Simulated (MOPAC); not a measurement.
A run for MOPAC: PM6 on C2H6O (SMILES COC).

```
PM6 1SCF PRECISE CHARGE=0 THREADS=1
C2H6O

C     -0.91884892 1    -0.80732252 1     3.66728886 1
O     -0.07916389 1     0.15158716 1     2.96169825 1
C      1.22840797 1     0.26529021 1     3.59395508 1
H     -0.98370649 1    -0.47437597 1     4.69983166 1
H     -0.46926567 1    -1.79613083 1     3.59422944 1
H     -1.88988333 1    -0.78751666 1     3.19042376 1
H      1.05763885 1     0.54393433 1     4.63048741 1
H      1.76778016 1     1.04083453 1     3.06641236 1
H      1.74549039 1    -0.68968425 1     3.51736176 1
```

It printed:

```
*******************************************************************************
 **                                                                           **
 **                              MOPAC v23.2.5                                **
 **                                                                           **
 *******************************************************************************
 ** MOPAC's Digital Object Identifier: https://doi.org/10.5281/zenodo.6511958 **
 **                                                                           **
 ** Please cite the open-source release paper for use of this MOPAC version:  **
 ** J. E. Moussa and J. J. P. Stewart (2026)                                  **
 ** MOPAC: An open-source semiempirical molecular orbital program             **
 ** J. Open Source Softw., 11(119), 8025, https://doi.org/10.21105/joss.08025 **
 *******************************************************************************

                              PM6 CALCULATION RESULTS

 *******************************************************************************
 *  PM6        - The PM6 Hamiltonian to be used
 *
 *
 *
 *                 CHARGE ON SYSTEM = 0
 *
 *
 *
 *  PRECISE    - TIGHTER CRITERIA TO BE USED
 *  1SCF       - DO 1 SCF AND THEN STOP
 *  THREADS=1  - MULTI-THREADING NOT USED
 *  T=         - A TIME OF 172800.0 SECONDS REQUESTED
 *  DUMP=N     - RESTART FILE WRITTEN EVERY 7200.0 SECONDS REQUESTED
 *******************************************************************************
PM6 1SCF PRECISE CHARGE=0 THREADS=1
 C2H6O

   ATOM   CHEMICAL          X               Y               Z
  NUMBER   SYMBOL      (ANGSTROMS)     (ANGSTROMS)     (ANGSTROMS)

     1       C         -0.91884892  *  -0.80732252  *   3.66728886  *
     2       O         -0.07916389  *   0.15158716  *   2.96169825  *
     3       C          1.22840797  *   0.26529021  *   3.59395508  *
     4       H         -0.98370649  *  -0.47437597  *   4.69983166  *
     5       H         -0.46926567  *  -1.79613083  *   3.59422944  *
     6       H         -1.88988333  *  -0.78751666  *   3.19042376  *
     7       H          1.05763885  *   0.54393433  *   4.63048741  *
     8       H          1.76778016  *   1.04083453  *   3.06641236  *
     9       H          1.74549039  *  -0.68968425  *   3.51736176  *



          CARTESIAN COORDINATES

    NO.       ATOM           X           Y           Z

     1         C         -0.9188     -0.8073      3.6673
     2         O         -0.0792      0.1516      2.9617
     3         C          1.2284      0.2653      3.5940
     4         H         -0.9837     -0.4744      4.6998
     5         H         -0.4693     -1.7961      3.5942
     6         H         -1.8899     -0.7875      3.1904
     7         H          1.0576      0.5439      4.6305
     8         H          1.7678      1.0408      3.0664
     9         H          1.7455     -0.6897      3.5174

 General Reference for PM6:
 "Optimization of Parameters for Semiempirical Methods V: Modification of NDDO Approximations
 and Application to 70 Elements", J. J. P. Stewart, J. Mol. Mod., 13, 1173-1213 (2007)
 URL: https://link.springer.com/article/10.1007/s00894-007-0233-4

           Empirical Formula: C2 H6 O  =     9 atoms



      MOLECULAR POINT GROUP   :   C2v


      RHF CALCULATION, NO. OF DOUBLY OCCUPIED LEVELS = 10


 -------------------------------------------------------------------------------
 PM6 1SCF PRECISE CHARGE=0 THREADS=1
 C2H6O



     1SCF WAS SPECIFIED, SO BFGS WAS NOT USED
     SCF FIELD WAS ACHIEVED


                              PM6 CALCULATION
                                                       MOPAC v23.2.5 Linux




          FINAL HEAT OF FORMATION =        -44.22497 KCAL/MOL =    -185.03726 KJ/MOL


          COSMO AREA              =         89.33 SQUARE ANGSTROMS
          COSMO VOLUME            =         71.62 CUBIC ANGSTROMS

          IONIZATION POTENTIAL    =          9.770555 EV
          HOMO LUMO ENERGIES (EV) =         -9.771  2.115
          NO. OF FILLED LEVELS    =         10
          MOLECULAR WEIGHT        =         46.0688         POINT GROUP:  C2v

          MOLECULAR DIMENSIONS (Angstroms)

            Atom       Atom       Distance
            H     8    H     6     4.09106
            H     4    H     9     1.79727
            O     2    H     5     1.43694


          SCF CALCULATIONS        =          1





   ATOM   CHEMICAL          X               Y               Z
  NUMBER   SYMBOL      (ANGSTROMS)     (ANGSTROMS)     (ANGSTROMS)

     1       C         -0.91884892  *  -0.80732252  *   3.66728886  *
     2       O         -0.07916389  *   0.15158716  *   2.96169825  *
     3       C          1.22840797  *   0.26529021  *   3.59395508  *
     4       H         -0.98370649  *  -0.47437597  *   4.69983166  *
     5       H         -0.46926567  *  -1.79613083  *   3.59422944  *
     6       H         -1.88988333  *  -0.78751666  *   3.19042376  *
     7       H          1.05763885  *   0.54393433  *   4.63048741  *
     8       H          1.76778016  *   1.04083453  *   3.06641236  *
     9       H          1.74549039  *  -0.68968425  *   3.51736176  *

                             CARTESIAN COORDINATES

   1    C       -0.918848920    -0.807322520     3.667288860
   2    O       -0.079163890     0.151587160     2.961698250
   3    C        1.228407970     0.265290210     3.593955080
   4    H       -0.983706490    -0.474375970     4.699831660
   5    H       -0.469265670    -1.796130830     3.594229440
   6    H       -1.889883330    -0.787516660     3.190423760
   7    H        1.057638850     0.543934330     4.630487410
   8    H        1.767780160     1.040834530     3.066412360
   9    H        1.745490390    -0.689684250     3.517361760


           Empirical Formula: C2 H6 O  =     9 atoms



      MOLECULAR POINT GROUP   :   C2v


                  EIGENVALUES
 -29.51121 -25.43214 -23.65256 -16.43753 -16.18136 -16.03041 -13.79245 -13.18185
 -12.13925  -9.77055   2.11498   4.07248   5.49719   5.51826   5.52557   5.64026
   5.95798   6.13632


              NET ATOMIC CHARGES AND DIPOLE CONTRIBUTIONS

  ATOM NO.   TYPE          CHARGE      No. of ELECS.   s-Pop       p-Pop
    1          C          -0.186809        4.1868     1.09571     3.09110
    2          O          -0.421316        6.4213     1.86951     4.55181
    3          C          -0.186810        4.1868     1.09571     3.09110
    4          H           0.123365        0.8766     0.87664
    5          H           0.124272        0.8757     0.87573
    6          H           0.149832        0.8502     0.85017
    7          H           0.123361        0.8766     0.87664
    8          H           0.149829        0.8502     0.85017
    9          H           0.124276        0.8757     0.87572
 DIPOLE           X         Y         Z       TOTAL
 POINT-CHG.     0.600    -1.081     1.768     2.157
 HYBRID        -0.031     0.056    -0.092     0.112
 SUM            0.569    -1.025     1.676     2.045


          ATOMIC ORBITAL ELECTRON POPULATIONS

     Atom    s        px        py        pz
    1  C   1.09571   1.02670   0.99831   1.06609
    2  O   1.86951   1.31196   1.65834   1.58151
    3  C   1.09571   0.87445   1.13534   1.08130
    4  H   0.87664
    5  H   0.87573
    6  H   0.85017
    7  H   0.87664
    8  H   0.85017
    9  H   0.87572

 **********************
 *                    *
 * JOB ENDED NORMALLY *
 *                    *
 **********************




 == MOPAC DONE ==
```

The run finished.

Cost: around 0.020 core-seconds (rough).
